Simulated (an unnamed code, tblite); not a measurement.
**The cluster Te₂Pd: which spin state is lowest**

Is the singlet the ground state of the cluster Te₂Pd? Other spin states are computed and compared level by level.

Program: unnamed code, Gaussian basis. Level of theory: as each input shows. These are calculated values, not measurements.

Levels to be run: triplet, relaxed (GFN1-xTB, GFN2-xTB, PBE0-D4/def2-TZVP, PBE-D4/def2-TZVP, r2SCAN-D4/def2-TZVP, r2SCANh-D4/def2-TZVP, LC-ωPBE/def2-TZVP, BLYP-D4/def2-TZVP, B97M-V/def2-TZVP, B2PLYP/def2-TZVP, PBE+5HF/def2-TZVP, PBE+10HF/def2-TZVP, PBE+15HF/def2-TZVP, PBE+35HF/def2-TZVP, PBE+50HF/def2-TZVP, MP2/def2-TZVP, RPA/def2-TZVP); quintet, relaxed (GFN1-xTB, GFN2-xTB, PBE0-D4/def2-TZVP, PBE-D4/def2-TZVP, r2SCAN-D4/def2-TZVP, r2SCANh-D4/def2-TZVP, LC-ωPBE/def2-TZVP, BLYP-D4/def2-TZVP, B97M-V/def2-TZVP, B2PLYP/def2-TZVP, PBE+5HF/def2-TZVP, PBE+10HF/def2-TZVP, PBE+15HF/def2-TZVP, PBE+35HF/def2-TZVP, PBE+50HF/def2-TZVP, MP2/def2-TZVP, RPA/def2-TZVP); broken-symmetry singlet, at the geometry of the singlet (PBE0-D4/def2-TZVP, PBE-D4/def2-TZVP, r2SCAN-D4/def2-TZVP); the singlet's energies come from earlier runs.

2 further runs of the same task are left out: 2 that didn't finish. Runs told in other sessions of the task aren't counted.

**1. The geometry**

The singlet was relaxed beforehand with r2SCAN-D4/def2-TZVP. At that level it is the lowest of the isomers that a small search found.

3 atoms, charge 0, spin multiplicity 1.

Atoms are counted from 1 here; the program's logs count them from 0.

Bond lengths: Pd1–Te2 2.568 Å, Pd1–Te3 2.568 Å, Te2–Te3 2.678 Å. Angles: Te2–Pd1–Te3 62.8°, Pd1–Te2–Te3 58.6°, Pd1–Te3–Te2 58.6°.

Pd, Te take a core potential in the def2 sets. No spin-orbit coupling is included.

**2. Relaxing the triplet**

File in.yaml:

```yaml
crystal:
  periodic: [false, false, false]
  atoms:
    - {symbol: Pd, position_ang: [-0.803774, 0.909537, -0.812851]}
    - {symbol: Te, position_ang: [0.306785, 0.387809, 1.442525]}
    - {symbol: Te, position_ang: [0.496989, -1.297346, -0.629674]}
basis:
  gaussian: {orbitals: def2-TZVP}
magnetization: {spin_polarized: true, initial_magnetization: 2}
hamiltonian: {xc: r2scan, dispersion: d4}
scf: {lower_state_search: "off"}
output: {orbitals: {seedname: orbitals}}
relax: {f_tol: 0.02, max_steps: 100}
```

Command:

```bash
$ dft run in.yaml --threads 4 --pin off --events-out ev --progress --plain --max-ram 3916MiB
```

What it wrote, cut to the lines that bear on the results:

```text
Functional definition: r2SCAN
  name "r2SCAN"
  cite "Furness, Kaplan, Ning, Perdew & Sun, J. Phys. Chem. Lett. 11, 8208 (2020) doi:10.1021/acs.jpclett.0c02405"
  cite "Furness, Kaplan, Ning, Perdew & Sun, J. Phys. Chem. Lett. 11, 9248 (2020) doi:10.1021/acs.jpclett.0c03077"
  parent r2scan
[...]
1131 factors; their error is unknown
[...]
mean field -18076.29421083 eV, -664.2915596959 hartree, gradient 5.4e-6 eV, S^2 2.015266; 0 other end points of the search recorded, 0 dependent functions left out
[...]
reference -18076.29422959 eV, -664.2915603852 hartree; 34, 32 occupied and 106, 108 virtual orbitals, 1131 factors
[...]
relax step   4: F+E_penalty+E_count = -18076.33618463 eV  Δ(F+E_penalty+E_count) = -9.706e-4 eV  max|allowed force component| = 1.684e-3 eV/Å  Δτ_max = 0.0065 Å  (27 SCF iters, accepted)
Total energy: -18076.33620324 eV, -664.2931028882 hartree
Atom 0 at    -0.782475     0.885306    -0.791512 Å, force    -0.001489     0.001684    -0.001507 eV/Å
Atom 1 at     0.294931     0.411412     1.446234 Å, force     0.000702    -0.000461     0.001222 eV/Å
Atom 2 at     0.487544    -1.296718    -0.654722 Å, force     0.000787    -0.001223     0.000284 eV/Å
Dipole moment:    -0.174096     0.196975    -0.176106 e Å
Checks for a lower state left out: stability, starts, cluster_reference, orbital_swaps, neighbouring_geometries, increment
```

Wall time 16 s (4 threads of Arm Neoverse V1, shared host).

Relaxation path:

```tsv
step	energy from step 1 (eV)	largest force component (eV/Å)
1	0.0000	0.2737
2	-0.0061	0.2654
3	-0.0143	0.1322
4	-0.0153	0.0017
```

Close pairs (by a distance rule), those that changed most:

```tsv
bond	before (Å)	after (Å)	change (Å)
Pd1–Te3	2.568	2.528	-0.040
Pd1–Te2	2.568	2.528	-0.039
Te2–Te3	2.678	2.715	+0.037
```

**3. Triplet, first pass, PBE0-D4/def2-SVP**

start.molden holds the orbitals of an earlier run on this state, given as this run's starting guess.

File in.yaml:

```yaml
crystal:
  periodic: [false, false, false]
  atoms:
    - {symbol: Pd, position_ang: [-0.782475, 0.885306, -0.791512]}
    - {symbol: Te, position_ang: [0.294931, 0.411412, 1.446234]}
    - {symbol: Te, position_ang: [0.487544, -1.296718, -0.654722]}
basis:
  gaussian: {orbitals: def2-SVP, initial_orbitals: start.molden}
magnetization: {spin_polarized: true, initial_magnetization: 2}
hamiltonian: {xc: pbe0, dispersion: d4}
output: {orbitals: {seedname: orbitals}}
```

Same command.

What it wrote, cut to the lines that bear on the results:

```text
Functional definition: PBE0
  name "PBE0"
  cite "Adamo & Barone, J. Chem. Phys. 110, 6158 (1999) doi:10.1063/1.478522"
  cite "Perdew, Burke & Ernzerhof, Phys. Rev. Lett. 77, 3865 (1996) doi:10.1103/PhysRevLett.77.3865"
  parent pbe
[...]
998 factors; integrals over basis functions are off by at most 2.6e-4 eV
[...]
mean field -18068.03008835 eV, -663.9878587962 hartree, gradient 1.9e-5 eV, S^2 2.015214; 2 other end points of the search recorded, 0 dependent functions left out
reference -18068.03011810 eV, -663.9878598894 hartree; 34, 32 occupied and 49, 51 virtual orbitals, 998 factors
Total energy: -18068.16533559 eV, -663.9928290407 hartree
```

Run time: 3.9 s. Hardware: 4 threads of Arm Neoverse V1, shared host.

From the report: HOMO -5.65 eV, LUMO -3.59 eV (over both spins); ⟨S²⟩ 2.015 (pure: 2.00).

**4. Triplet, GFN1-xTB**

Tight binding, by tblite at 300 K electronic temperature and without a spin-polarisation term:

```python
tblite.interface.Calculator('GFN1-xTB', numbers, positions, charge=0, uhf=2).singlepoint()
```

Energy -326.7321 eV.

**5. Triplet, GFN2-xTB**

Tight binding, by tblite at 300 K electronic temperature and without a spin-polarisation term:

```python
tblite.interface.Calculator('GFN2-xTB', numbers, positions, charge=0, uhf=2).singlepoint()
```

Energy -291.7018 eV.

**6. Triplet, PBE0-D4/def2-TZVP**

in.yaml: that of step 3 with these lines changed.

```diff
@@ -7,5 +7,6 @@
 basis:
-  gaussian: {orbitals: def2-SVP, initial_orbitals: start.molden}
+  gaussian: {orbitals: def2-TZVP, initial_orbitals: start.molden}
 magnetization: {spin_polarized: true, initial_magnetization: 2}
 hamiltonian: {xc: pbe0, dispersion: d4}
+scf: {omitted_lower_state_checks: [starts]}
 output: {orbitals: {seedname: orbitals}}
```

Same command.

What it wrote, cut to the lines that bear on the results:

```text
Functional definition: PBE0
  name "PBE0"
  cite "Adamo & Barone, J. Chem. Phys. 110, 6158 (1999) doi:10.1063/1.478522"
  cite "Perdew, Burke & Ernzerhof, Phys. Rev. Lett. 77, 3865 (1996) doi:10.1103/PhysRevLett.77.3865"
  parent pbe
[...]
1281 factors; their error is unknown
[...]
mean field -18069.57049072 eV, -664.0444675393 hartree, gradient 1.7e-5 eV, S^2 2.017692; 0 other end points of the search recorded, 0 dependent functions left out
reference -18069.57051950 eV, -664.0444685970 hartree; 34, 32 occupied and 106, 108 virtual orbitals, 1281 factors
Total energy: -18069.70573700 eV, -664.0494377482 hartree
Checks for a lower state left out: starts
```

Run time: 3.9 s. Hardware: 4 threads of Arm Neoverse V1, shared host.

From the report: HOMO -5.64 eV, LUMO -3.57 eV (over both spins); ⟨S²⟩ 2.018 (pure: 2.00).

**7. Triplet, PBE-D4/def2-TZVP**

in.yaml: that of step 6 with these lines changed.

```diff
@@ -9,3 +9,3 @@
 magnetization: {spin_polarized: true, initial_magnetization: 2}
-hamiltonian: {xc: pbe0, dispersion: d4}
+hamiltonian: {xc: pbe, dispersion: d4}
 scf: {omitted_lower_state_checks: [starts]}
```

Same command.

What it wrote, cut to the lines that bear on the results:

```text
Functional definition: PBE
  name "PBE"
  cite "Perdew, Burke & Ernzerhof, Phys. Rev. Lett. 77, 3865 (1996) doi:10.1103/PhysRevLett.77.3865"
  parent pbe
[...]
1131 factors; their error is unknown
[...]
mean field -18069.76394988 eV, -664.0515770321 hartree, gradient 1.2e-5 eV, S^2 2.005365; 0 other end points of the search recorded, 0 dependent functions left out
reference -18069.76398782 eV, -664.0515784264 hartree; 34, 32 occupied and 106, 108 virtual orbitals, 1131 factors
Total energy: -18069.92379162 eV, -664.0574511077 hartree
Checks for a lower state left out: starts
```

It took 2.8 s on 4 threads of Arm Neoverse V1, shared host.

HOMO -4.70 eV, LUMO -4.19 eV (over both spins); ⟨S²⟩ 2.005 (pure: 2.00).

**8. Triplet, r2SCAN-D4/def2-TZVP**

in.yaml: that of step 7 with these lines changed.

```diff
@@ -9,3 +9,3 @@
 magnetization: {spin_polarized: true, initial_magnetization: 2}
-hamiltonian: {xc: pbe, dispersion: d4}
+hamiltonian: {xc: r2scan, dispersion: d4}
 scf: {omitted_lower_state_checks: [starts]}
```

Same command.

What it wrote, cut to the lines that bear on the results:

```text
Functional definition: r2SCAN
  name "r2SCAN"
  cite "Furness, Kaplan, Ning, Perdew & Sun, J. Phys. Chem. Lett. 11, 8208 (2020) doi:10.1021/acs.jpclett.0c02405"
  cite "Furness, Kaplan, Ning, Perdew & Sun, J. Phys. Chem. Lett. 11, 9248 (2020) doi:10.1021/acs.jpclett.0c03077"
  parent r2scan
[...]
1131 factors; their error is unknown
[...]
mean field -18076.30951207 eV, -664.2921220058 hartree, gradient 5.6e-5 eV, S^2 2.014922; 0 other end points of the search recorded, 0 dependent functions left out
reference -18076.30953068 eV, -664.2921226897 hartree; 34, 32 occupied and 106, 108 virtual orbitals, 1131 factors
Total energy: -18076.33620329 eV, -664.2931028901 hartree
Checks for a lower state left out: starts
```

It took 6 s on 4 threads of Arm Neoverse V1, shared host.

Report: HOMO -4.92 eV, LUMO -4.11 eV (over both spins); ⟨S²⟩ 2.015 (pure: 2.00).

**9. Triplet, r2SCANh-D4/def2-TZVP**

in.yaml: that of step 8 with these lines changed.

```diff
@@ -9,3 +9,3 @@
 magnetization: {spin_polarized: true, initial_magnetization: 2}
-hamiltonian: {xc: r2scan, dispersion: d4}
+hamiltonian: {xc: {name: r2SCANh}, dispersion: d4}
 scf: {omitted_lower_state_checks: [starts]}
```

Same command.

What it wrote, cut to the lines that bear on the results:

```text
Functional definition: r2SCANh
  name "r2SCANh"
  cite "Bursch, Neugebauer, Ehlert & Grimme, J. Chem. Phys. 156, 134105 (2022) doi:10.1063/5.0086040"
  cite "Furness, Kaplan, Ning, Perdew & Sun, J. Phys. Chem. Lett. 11, 8208 (2020) doi:10.1021/acs.jpclett.0c02405"
  cite "Furness, Kaplan, Ning, Perdew & Sun, J. Phys. Chem. Lett. 11, 9248 (2020) doi:10.1021/acs.jpclett.0c03077"
  parent r2scan
[...]
1137 factors; their error is unknown
[...]
mean field -18075.08226435 eV, -664.2470214839 hartree, gradient 3.7e-5 eV, S^2 2.020303; 0 other end points of the search recorded, 0 dependent functions left out
reference -18075.08228125 eV, -664.2470221050 hartree; 34, 32 occupied and 106, 108 virtual orbitals, 1137 factors
Total energy: -18075.11395179 eV, -664.2481859760 hartree
Checks for a lower state left out: starts
```

Run time: 7.5 s. Hardware: 4 threads of Arm Neoverse V1, shared host; peak memory 0.55 GiB.

Report: HOMO -5.28 eV, LUMO -3.87 eV (over both spins); ⟨S²⟩ 2.020 (pure: 2.00).

**10. Triplet, LC-ωPBE/def2-TZVP**

in.yaml: that of step 9 with these lines changed.

```diff
@@ -9,3 +9,3 @@
 magnetization: {spin_polarized: true, initial_magnetization: 2}
-hamiltonian: {xc: {name: r2SCANh}, dispersion: d4}
+hamiltonian: {xc: {name: LC-wPBE}}
 scf: {omitted_lower_state_checks: [starts]}
```

The command is unchanged.

What it wrote, cut to the lines that bear on the results:

```text
Functional definition: LC-wPBE
  name "LC-wPBE"
  cite "Vydrov & Scuseria, J. Chem. Phys. 125, 234109 (2006) doi:10.1063/1.2409292"
  cite "Heyd & Scuseria, J. Chem. Phys. 120, 7274 (2004) doi:10.1063/1.1668634"
  cite "Ernzerhof & Perdew, J. Chem. Phys. 109, 3313 (1998) doi:10.1063/1.476928"
  cite "Perdew, Burke & Ernzerhof, Phys. Rev. Lett. 77, 3865 (1996) doi:10.1103/PhysRevLett.77.3865"
  parent pbe
[...]
1131 factors; their error is unknown
291 factors; integrals over basis functions are off by at most 9.1e-5 eV
[...]
mean field -18070.86770164 eV, -664.0921391613 hartree, gradient 1.1e-5 eV, S^2 2.044841; 0 other end points of the search recorded, 0 dependent functions left out
reference -18070.86770165 eV, -664.0921391615 hartree; 34, 32 occupied and 106, 108 virtual orbitals, 1131 factors
Total energy: -18070.86770165 eV, -664.0921391615 hartree
Checks for a lower state left out: starts
```

Run time: 8 s. Hardware: 4 threads of Arm Neoverse V1, shared host.

From the report: HOMO -7.93 eV, LUMO -1.73 eV (over both spins); ⟨S²⟩ 2.045 (pure: 2.00).

**11. Triplet, BLYP-D4/def2-TZVP**

in.yaml: that of step 10 with these lines changed.

```diff
@@ -9,3 +9,3 @@
 magnetization: {spin_polarized: true, initial_magnetization: 2}
-hamiltonian: {xc: {name: LC-wPBE}}
+hamiltonian: {xc: {name: BLYP}, dispersion: d4}
 scf: {omitted_lower_state_checks: [starts]}
```

Same command.

What it wrote, cut to the lines that bear on the results:

```text
Functional definition: BLYP
  name "BLYP"
  cite "Becke, Phys. Rev. A 38, 3098 (1988) doi:10.1103/PhysRevA.38.3098"
  cite "Lee, Yang & Parr, Phys. Rev. B 37, 785 (1988) doi:10.1103/PhysRevB.37.785"
[...]
1131 factors; their error is unknown
[...]
mean field -18065.89482794 eV, -663.9093894234 hartree, gradient 1.6e-5 eV, S^2 2.004392; 0 other end points of the search recorded, 0 dependent functions left out
reference -18065.89510074 eV, -663.9093994487 hartree; 34, 32 occupied and 106, 108 virtual orbitals, 1131 factors
Total energy: -18066.21832909 eV, -663.9212778715 hartree
Checks for a lower state left out: starts
```

It took 2.6 s on 4 threads of Arm Neoverse V1, shared host.

HOMO -4.51 eV, LUMO -4.10 eV (over both spins); ⟨S²⟩ 2.004 (pure: 2.00).

**12. Triplet, B97M-V/def2-TZVP**

in.yaml: that of step 11 with these lines changed.

```diff
@@ -9,3 +9,3 @@
 magnetization: {spin_polarized: true, initial_magnetization: 2}
-hamiltonian: {xc: {name: BLYP}, dispersion: d4}
+hamiltonian: {xc: {name: B97M-V}}
 scf: {omitted_lower_state_checks: [starts]}
```

Same command.

What it wrote, cut to the lines that bear on the results:

```text
Functional definition: B97M-V
  name "B97M-V"
  cite "Mardirossian & Head-Gordon, J. Chem. Phys. 142, 074111 (2015) doi:10.1063/1.4907719"
  cite "Becke, J. Chem. Phys. 107, 8554 (1997) doi:10.1063/1.475007"
  cite "Vydrov & Van Voorhis, J. Chem. Phys. 133, 244103 (2010) doi:10.1063/1.3521275"
  # Of w^i u^j: cxij and so on, Table III.
[...]
  gx(w, u) = cx00 + cx01*u + cx02*u^2 + (cx10 + cx11*u)*w
[...]
      + integral(e_c_pw_mod_opposite_spin*gos(b97_w_opposite, b97_u_opposite)) + vv10(b, c)
[...]
1131 factors; their error is unknown
[...]
mean field -18068.24235811 eV, -663.9956595661 hartree, gradient 1.7e-5 eV, S^2 2.016025; 0 other end points of the search recorded, 0 dependent functions left out
reference -18068.24241401 eV, -663.9956616203 hartree; 34, 32 occupied and 106, 108 virtual orbitals, 1131 factors
Total energy: -18068.24241401 eV, -663.9956616203 hartree
Checks for a lower state left out: starts
```

Run time: 11 s. Hardware: 4 threads of Arm Neoverse V1, shared host.

Report: HOMO -4.83 eV, LUMO -3.98 eV (over both spins); ⟨S²⟩ 2.016 (pure: 2.00).

**13. Triplet, B2PLYP/def2-TZVP**

in.yaml: that of step 12 with these lines changed.

```diff
@@ -9,4 +9,3 @@
 magnetization: {spin_polarized: true, initial_magnetization: 2}
-hamiltonian: {xc: {name: B97M-V}}
+hamiltonian: {xc: {name: B2PLYP}}
 scf: {omitted_lower_state_checks: [starts]}
-output: {orbitals: {seedname: orbitals}}
```

The command is unchanged.

What it wrote, cut to the lines that bear on the results:

```text
Functional definition: B2PLYP
  name "B2PLYP"
  cite "Grimme, J. Chem. Phys. 124, 034108 (2006) doi:10.1063/1.2148954"
  cite "Becke, Phys. Rev. A 38, 3098 (1988) doi:10.1103/PhysRevA.38.3098"
  cite "Lee, Yang & Parr, Phys. Rev. B 37, 785 (1988) doi:10.1103/PhysRevB.37.785"
[...]
1350 factors; integrals over basis functions are off by at most 6.0e-4 eV
[...]
mean field -18043.37002741 eV, -663.0816182718 hartree, gradient 4.1e-6 eV, S^2 2.043640; 0 other end points of the search recorded, 0 dependent functions left out
8 core orbitals not correlated: weight in the atoms' cores, before any rotation towards them, 1.000 or more for the frozen orbitals, at most 0.000 for the correlated occupied ones
reference -18043.37015811 eV, -663.0816230751 hartree; 26, 24 occupied and 106, 108 virtual orbitals, 1350 factors
second order -45.51070384 eV of doubles, -0.00000000 eV of singles
Total energy: -18055.65804815 eV, -663.5331947049 hartree
Checks for a lower state left out: starts
```

Wall time 7.5 s (4 threads of Arm Neoverse V1, shared host).

Report: ⟨S²⟩ 2.044 (pure: 2.00).

**14. Triplet, PBE+5HF/def2-TZVP**

in.yaml: that of step 13 with these lines changed.

```diff
@@ -9,3 +9,4 @@
 magnetization: {spin_polarized: true, initial_magnetization: 2}
-hamiltonian: {xc: {name: B2PLYP}}
+hamiltonian: {xc: {text: "exchange = 0.95*pbe_x + 0.05*exact_x\ncorrelation = pbe_c"}}
 scf: {omitted_lower_state_checks: [starts]}
+output: {orbitals: {seedname: orbitals}}
```

The command is unchanged.

What it wrote, cut to the lines that bear on the results:

```text
Functional definition: unnamed
[...]
1131 factors; their error is unknown
[...]
mean field -18069.70513460 eV, -664.0494156106 hartree, gradient 3.9e-5 eV, S^2 2.007100; 0 other end points of the search recorded, 0 dependent functions left out
reference -18069.70517076 eV, -664.0494169392 hartree; 34, 32 occupied and 106, 108 virtual orbitals, 1131 factors
Total energy: -18069.70517076 eV, -664.0494169392 hartree
Checks for a lower state left out: starts
```

Wall time 3.5 s (4 threads of Arm Neoverse V1, shared host).

Report: HOMO -4.88 eV, LUMO -4.06 eV (over both spins); ⟨S²⟩ 2.007 (pure: 2.00).

**15. Triplet, PBE+10HF/def2-TZVP**

in.yaml: that of step 14 with these lines changed.

```diff
@@ -9,3 +9,3 @@
 magnetization: {spin_polarized: true, initial_magnetization: 2}
-hamiltonian: {xc: {text: "exchange = 0.95*pbe_x + 0.05*exact_x\ncorrelation = pbe_c"}}
+hamiltonian: {xc: {text: "exchange = 0.90*pbe_x + 0.10*exact_x\ncorrelation = pbe_c"}}
 scf: {omitted_lower_state_checks: [starts]}
```

The command is unchanged.

What it wrote, cut to the lines that bear on the results:

```text
Functional definition: unnamed
[...]
1137 factors; their error is unknown
[...]
mean field -18069.65626505 eV, -664.0476196878 hartree, gradient 3.9e-5 eV, S^2 2.009186; 0 other end points of the search recorded, 0 dependent functions left out
reference -18069.65629939 eV, -664.0476209498 hartree; 34, 32 occupied and 106, 108 virtual orbitals, 1137 factors
Total energy: -18069.65629939 eV, -664.0476209498 hartree
Checks for a lower state left out: starts
```

Wall time 3.2 s (4 threads of Arm Neoverse V1, shared host).

HOMO -5.07 eV, LUMO -3.94 eV (over both spins); ⟨S²⟩ 2.009 (pure: 2.00).

**16. Triplet, PBE+15HF/def2-TZVP**

in.yaml: that of step 15 with these lines changed.

```diff
@@ -9,3 +9,3 @@
 magnetization: {spin_polarized: true, initial_magnetization: 2}
-hamiltonian: {xc: {text: "exchange = 0.90*pbe_x + 0.10*exact_x\ncorrelation = pbe_c"}}
+hamiltonian: {xc: {text: "exchange = 0.85*pbe_x + 0.15*exact_x\ncorrelation = pbe_c"}}
 scf: {omitted_lower_state_checks: [starts]}
```

Same command.

What it wrote, cut to the lines that bear on the results:

```text
Functional definition: unnamed
[...]
1181 factors; their error is unknown
[...]
mean field -18069.61753740 eV, -664.0461964728 hartree, gradient 3.6e-5 eV, S^2 2.011637; 0 other end points of the search recorded, 0 dependent functions left out
reference -18069.61756991 eV, -664.0461976674 hartree; 34, 32 occupied and 106, 108 virtual orbitals, 1181 factors
Total energy: -18069.61756991 eV, -664.0461976674 hartree
Checks for a lower state left out: starts
```

It took 3.7 s on 4 threads of Arm Neoverse V1, shared host.

From the report: HOMO -5.26 eV, LUMO -3.82 eV (over both spins); ⟨S²⟩ 2.012 (pure: 2.00).

**17. Triplet, PBE+35HF/def2-TZVP**

in.yaml: that of step 16 with these lines changed.

```diff
@@ -9,3 +9,3 @@
 magnetization: {spin_polarized: true, initial_magnetization: 2}
-hamiltonian: {xc: {text: "exchange = 0.85*pbe_x + 0.15*exact_x\ncorrelation = pbe_c"}}
+hamiltonian: {xc: {text: "exchange = 0.65*pbe_x + 0.35*exact_x\ncorrelation = pbe_c"}}
 scf: {omitted_lower_state_checks: [starts]}
```

Launched as before.

What it wrote, cut to the lines that bear on the results:

```text
Functional definition: unnamed
[...]
1361 factors; their error is unknown
[...]
mean field -18069.56228499 eV, -664.0441659842 hartree, gradient 5.1e-5 eV, S^2 2.025390; 0 other end points of the search recorded, 0 dependent functions left out
reference -18069.56230998 eV, -664.0441669024 hartree; 34, 32 occupied and 106, 108 virtual orbitals, 1361 factors
Total energy: -18069.56230998 eV, -664.0441669024 hartree
Checks for a lower state left out: starts
```

Run time: 4.1 s. Hardware: 4 threads of Arm Neoverse V1, shared host.

HOMO -6.04 eV, LUMO -3.31 eV (over both spins); ⟨S²⟩ 2.025 (pure: 2.00).

**18. Triplet, PBE+50HF/def2-TZVP**

in.yaml: that of step 17 with these lines changed.

```diff
@@ -9,3 +9,3 @@
 magnetization: {spin_polarized: true, initial_magnetization: 2}
-hamiltonian: {xc: {text: "exchange = 0.65*pbe_x + 0.35*exact_x\ncorrelation = pbe_c"}}
+hamiltonian: {xc: {text: "exchange = 0.50*pbe_x + 0.50*exact_x\ncorrelation = pbe_c"}}
 scf: {omitted_lower_state_checks: [starts]}
```

Launched as before.

What it wrote, cut to the lines that bear on the results:

```text
Functional definition: unnamed
[...]
1350 factors; integrals over basis functions are off by at most 6.0e-4 eV
[...]
mean field -18069.62262762 eV, -664.0463835349 hartree, gradient 2.0e-5 eV, S^2 2.040240; 0 other end points of the search recorded, 0 dependent functions left out
reference -18069.62264683 eV, -664.0463842408 hartree; 34, 32 occupied and 106, 108 virtual orbitals, 1350 factors
Total energy: -18069.62264683 eV, -664.0463842408 hartree
Checks for a lower state left out: starts
```

Run time: 6.5 s. Hardware: 4 threads of Arm Neoverse V1, shared host.

HOMO -6.65 eV, LUMO -2.92 eV (over both spins); ⟨S²⟩ 2.040 (pure: 2.00).

(Part 1 of 3 ends here.)
